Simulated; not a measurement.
**Ba: computed property card**

Ba:
```
Ba
1.0
   -2.37562     2.37562     2.37562
    2.37562    -2.37562     2.37562
    2.37562     2.37562    -2.37562
Ba
1
Direct
  0.00000   0.00000   0.00000
```

Space group Im-3m (No. 229), bcc (W type); conventional cell a = b = c = 4.751 Å, α = β = γ = 90.00°.

Method: LDA in a plane-wave PAW code. Geometry: relaxed at this level of theory. Other levels are named where they apply.

**Cell and energy**

- Volume per atom: 53.63 Å³
- Density: 4.25 g/cm³

**Electronic structure**

* **Electronic character**: metallic (no gap)
* **Density of states at the Fermi level**: 1.2 states/eV per atom (mean over ±0.08 eV)

**Mechanics**

- Bulk modulus (Birch–Murnaghan fit): 103 kbar
- Pressure derivative B′: 2.9
- Elastic constants (relaxed ions, GPa): C11 = 13.9, C12 = 8.4, C44 = 12.0
- Mechanical stability: stable (all eigenvalues of C positive)
- Hill bulk and shear moduli: 10.2 and 6.7 GPa
- Young's modulus: 16.5 GPa
- Poisson's ratio: 0.23
- Debye temperature from the elastic constants: 110 K

Measured values beside these (the calculation is for a static lattice, so differences also hold thermal and zero-point effects unless the basis says static lattice):

| quantity | measured | LDA | basis and source |
|---|---|---|---|
| a (Å) | 4.995 | 4.751 | static lattice; 0 K; as given in Gábor I. Csonka, John P. Perdew, Adrienn Ruzsinszky et al., Physical Review B (2009), arXiv:0903.4037 |
| B₀ (GPa) | 9.3 | 10.3 | static lattice; 0 K; corrected for temperature and zero-point phonon effects; as given in H. Levämäki, M. P. J. Punkkinen, K. Kokko et al., Physical Review B (2014), arXiv:1402.3671 |

The cell was relaxed with LDA under the symmetry of its start. The volume lies 14 % below the measured one (static lattice; 0 K; as given in Gábor I. Csonka, John P. Perdew, Adrienn Ruzsinszky et al., Physical Review B (2009), arXiv:0903.4037). As this level gives no gap, shear constants depend on the k-mesh and smearing (Fermi–Dirac, 0.1 eV here). Spin–orbit coupling is left out wherever it is not named.

Potentials: the later of the program's two PAW sets.
